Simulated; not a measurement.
# O₂ (triplet): inputs that go wrong at distance O1–O2 = 1.193 Å

3 inputs are run for O₂ (triplet) as typed; the log has to tell whether the result can be used and what must change.

Method: the settings change from run to run; program: unnamed code, Gaussian basis.

24 further runs of the same task are left out: 4 for a known fault of the program, 18 that didn't finish, 2 set aside as unsound or not needed.

**1. The system**

The geometry derives from a PBE0/def2-TZVP stationary point (not a proven minimum). One bond is set to the value named and the two fragments are kept rigid.

2 atoms, charge 0, spin multiplicity 3.

Atoms are counted from 1 here; the program's logs count them from 0.

Bond lengths: O1–O2 1.193 Å.

**2. Try 1**

Contents of in.yaml:

```yaml
crystal:
  periodic: [false, false, false]
  atoms:
    - {symbol: O, position_ang: [0.300000, 0.000000, 1.492820]}
    - {symbol: O, position_ang: [0.000000, 0.000000, 1.192820]}
basis:
  gaussian: {orbitals: 6-31G}
magnetization: {spin_polarized: false, initial_magnetization: 2}
correlation: {active_space: {ras: {orbitals: [5, 2, 9], electrons: 12, max_holes: 2, max_particles: 2}, fixed_orbitals: true}}
accuracy: high
```

On the command line:

```console
$ dft run in.yaml --threads 1 --pin off --events-out ev --progress --plain --max-ram 2393MiB
```

The program printed:

```text
Functional definition: HF
  name "HF"
  cite "Fock, Z. Phys. 61, 126 (1930) doi:10.1007/BF01340294"
  parent pbe
  exchange = exact_x
  correlation = 0
263 factors; integrals over basis functions are off by at most 4.4e-9 eV
mean field evaluation 1: about -3739.7952 eV, gradient 2.7e1 eV
mean field evaluation 2: about -3740.2321 eV, gradient 2.7e1 eV
mean field evaluation 4: about -3742.5689 eV, gradient 1.4e0 eV
mean field evaluation 8: about -3742.5808 eV, gradient 1.2e-3 eV
mean field evaluation 16: about -3742.5808 eV, gradient 5.4e-6 eV
mean field evaluation 32: about -3742.5817 eV, gradient 1.1e-6 eV
mean field evaluation 64: about -3742.5663 eV, gradient 6.6e-1 eV
mean field evaluation 96: about -3740.1792 eV, gradient 4.4e-1 eV
mean field evaluation 128: about -3742.5817 eV, gradient 2.7e-8 eV
mean field -3742.58165164 eV, -137.5373388850 hartree, gradient 2.7e-8 eV, S^2 2.000000; 11 other end points of the search recorded, 0 dependent functions left out
reference -3742.58165164 eV, -137.5373388850 hartree; 9, 7 occupied and 9, 11 virtual orbitals, 263 factors
state -3745.16133001 eV, -137.6321403164 hartree
Total energy: -3745.16133001 eV, -137.6321403164 hartree
```

It took 0.81 s on 1 thread of Arm Neoverse V1, shared host.

What is wrong: The run converged, which proves nothing about the input. One atom lies on top of another. The shortest distance is 0.42 Å, against 1.19 Å in the geometry of step 1. Its energy belongs to another geometry. To mend it, restore its position.

**3. Try 2**

Contents of in.yaml:

```yaml
crystal:
  periodic: [false, false, false]
  atoms:
    - {symbol: O, position_ang: [0.000000, 0.000000, 0.000000]}
    - {symbol: O, position_ang: [0.000000, 0.000000, 1.192820]}
basis:
  gaussian: {orbitals: 6-31G}
magnetization: {spin_polarized: false, initial_magnetization: 2}
correlation: {active_space: {ras: {orbitals: [5, 2, 9], electrons: 9, max_holes: 2, max_particles: 2}, fixed_orbitals: true}}
```

The command is unchanged.

The program printed:

```text
Functional definition: HF
  name "HF"
  cite "Fock, Z. Phys. 61, 126 (1930) doi:10.1007/BF01340294"
  parent pbe
  exchange = exact_x
  correlation = 0
155 factors; integrals over basis functions are off by at most 9.7e-5 eV
mean field evaluation 1: about -4068.4235 eV, gradient 1.2e1 eV
mean field evaluation 2: about -4068.4533 eV, gradient 1.2e1 eV
mean field evaluation 4: about -4068.8779 eV, gradient 6.1e-1 eV
mean field evaluation 8: about -4068.8790 eV, gradient 4.2e-4 eV
mean field evaluation 16: about -4068.8838 eV, gradient 1.8e-1 eV
mean field evaluation 32: about -4068.8790 eV, gradient 2.2e-3 eV
mean field -4068.88457127 eV, -149.5287500052 hartree, gradient 1.7e-6 eV, S^2 2.000000; 4 other end points of the search recorded, 0 dependent functions left out
reference -4068.88457127 eV, -149.5287500052 hartree; 9, 7 occupied and 9, 11 virtual orbitals, 155 factors
Error: 9 electrons in 16 orbitals form no window around the highest filled level of the reference
```

It took 0.12 s on 1 thread of Arm Neoverse V1, shared host.

What is wrong: The run stopped with an error. The electron count of the restricted space is wrong. Fix: count the correlated electrons again.

**4. Try 3**

Contents of in.yaml:

```yaml
crystal:
  periodic: [false, false, false]
  atoms:
    - {symbol: O, position_ang: [0.000000, 0.000000, 0.000000]}
    - {symbol: O, position_ang: [0.000000, 0.000000, 1.192820]}
basis:
  gaussian: {orbitals: def2-TZVPP}
magnetization: {spin_polarized: false, initial_magnetization: 2}
correlation: {method: ccsdtq, electrons: all}
```

Launched as before.

The program printed:

```text
Functional definition: HF
  name "HF"
  cite "Fock, Z. Phys. 61, 126 (1930) doi:10.1007/BF01340294"
  parent pbe
  exchange = exact_x
  correlation = 0
758 factors; integrals over basis functions are off by at most 1.8e-7 eV
mean field evaluation 1: about -4072.0240 eV, gradient 1.6e1 eV
mean field evaluation 2: about -4072.0293 eV, gradient 1.6e1 eV
mean field evaluation 4: about -4072.5338 eV, gradient 7.8e-1 eV
mean field evaluation 8: about -4072.5358 eV, gradient 4.8e-4 eV
mean field evaluation 16: about -4072.5359 eV, gradient 4.1e-2 eV
mean field evaluation 32: about -4072.5358 eV, gradient 6.2e-5 eV
mean field evaluation 64: about -4072.5299 eV, gradient 7.5e-2 eV
mean field -4072.53592776 eV, -149.6629348812 hartree, gradient 2.4e-6 eV, S^2 2.000000; 5 other end points of the search recorded, 0 dependent functions left out
determinant -4072.53592776 eV, -149.6629348812 hartree, with singles and doubles -4085.85135641 eV, -150.1522678586 hartree
determinant -4072.53584951 eV, -149.6629320056 hartree, with singles and doubles -4085.85135222 eV, -150.1522677047 hartree
determinant -4072.53592776 eV, -149.6629348812 hartree, with singles and doubles -4085.88899944 eV, -150.1536512143 hartree
determinant -4072.53584951 eV, -149.6629320056 hartree, with singles and doubles -4085.88897489 eV, -150.1536503123 hartree
reference -4072.53584951 eV, -149.6629320056 hartree; 9, 7 occupied and 53, 55 virtual orbitals, 758 factors
Error: with its amplitudes the run needs 58.10 GiB of memory by its plan, which may be too low or too high, and 2.33 GiB are given
refused for memory
```

Wall time 9 s (1 thread of Arm Neoverse V1, shared host); peak memory 0.29 GiB.

Diagnosis: The run was refused for memory. The method is too large for the memory allowed. Cure: freeze cores, shrink the basis or take a lower level.

**5. How the runs ended**

```tsv
try	level	ended	cause	time
1	CISD/6-31G	converged	one atom lies on top of another	0.81 s
2	CISD/6-31G	stopped by an error	the electron count of the restricted space is wrong	0.12 s
3	CCSDTQ on ROHF/def2-TZVPP	out of memory	the method is too large for the memory allowed	9 s
```

1 converged, 1 stopped by an error, 1 out of memory. The input that converges on a wrong geometry or spin is the dangerous one: no error points at it, so geometry and ⟨S²⟩ have to be checked.
